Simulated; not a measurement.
Q: KTaO₃ (cubic perovskite, Pm-3m) is relaxed with the unnamed program at the PBEsol level (PAW). What lattice parameters of the conventional cell result?

A: a = 3.985 Å.

Q: Is it a metal or does it have a gap at this level?

A: A gap of 2.14 eV, indirect.

Measured, for comparison: gap (eV) 3.64 [indirect; temperature not stated; as given in Burak Himmetoglu, Anderson Janotti, Journal of Physics Condensed Matter (2016), arXiv:1601.06205] against 2.14. The calculation is for a static lattice.

Symmetry was held in the PBEsol relaxation. No spin polarisation was allowed. Spin–orbit coupling is left out.

Potentials: the later of the program's two PAW sets.
